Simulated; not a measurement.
We consider fcc Al, described by r²SCAN (plane waves, PAW).

Run with plane-wave cutoff 600 eV, 28×28×28 k mesh, Fermi–Dirac smearing of a width set by the program, scalar-relativistic PAW data made under PBE.

Computed at the level's own relaxed cell.

Elastic tensor (GPa, Voigt notation, ions relaxed):

```
  131.7    73.3    73.3     0.0     0.0     0.0
   73.3   131.7    73.3     0.0     0.0     0.0
   73.3    73.3   131.7     0.0     0.0     0.0
    0.0     0.0     0.0    40.4     0.0     0.0
    0.0     0.0     0.0     0.0    40.4     0.0
    0.0     0.0     0.0     0.0     0.0    40.4
```

Worked from these constants: the tetragonal shear constant is C′ = (C11 − C12)/2 = 29.2 GPa against C44 = 40.4 GPa, so the tetragonal shear is the softer. The Zener ratio C44/C′ is 1.38 (1 for an isotropic solid), and the Cauchy pressure C12 − C44 is 32.9 GPa. With C11 + 2C12 = 278.3 GPa all three Born conditions hold; they don't test modes at the zone boundary.

Measured, for comparison: elastic constant C11 114 GPa, elastic constant C12 61.9 GPa, elastic constant C44 31.6 GPa (0 K, low-temperature values given for 0 K; zero-point effects included; as tabulated in Li et al. (2021), arXiv:2102.01972). Computed (rounded) less measured: elastic constant C11 +16 %, elastic constant C12 +18 %, elastic constant C44 +28 %.

Computed values are for the static lattice.
